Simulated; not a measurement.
With HSE06 in a plane-wave PAW code, CuCl in the zinc blende structure (F-43m) relaxes to a = 5.448 Å. Cu has 4 nearest neighbours from 2.36 Å (tetrahedral); Cl has 4 nearest neighbours from 2.36 Å (tetrahedral).

The Kohn–Sham gap is 2.35 eV (direct). The valence maximum lies at Γ and the conduction minimum at Γ.

An equation-of-state fit gives a bulk modulus of 45.9 GPa. Bader charges are Cu +0.63, Cl -0.63 e.

Measured, for comparison: gap (eV) 3.39 [0 K or low temperature; 2 K; as given in arXiv:1206.3780] against 2.35; a (Å) 5.409 [0 K or low temperature; extrapolated to low temperature; as given in arXiv:1206.3780] against 5.448; B₀ (GPa) 38.1 [temperature not stated; as given in Abhijith M. Gopakumar, M. K. Gupta, R. Mittal et al., Physical Chemistry Chemical Physics (2017), arXiv:1612.07068] against 45.9. The calculation is for a static lattice.

The cell was relaxed with HSE06 under the symmetry of its start. No spin polarisation was allowed. The hybrid was solved on a coarse mesh, the path and, where they were found, the r²SCAN edge points; its band edges are the extreme levels among these.

Potentials: the later of the program's two PAW sets.
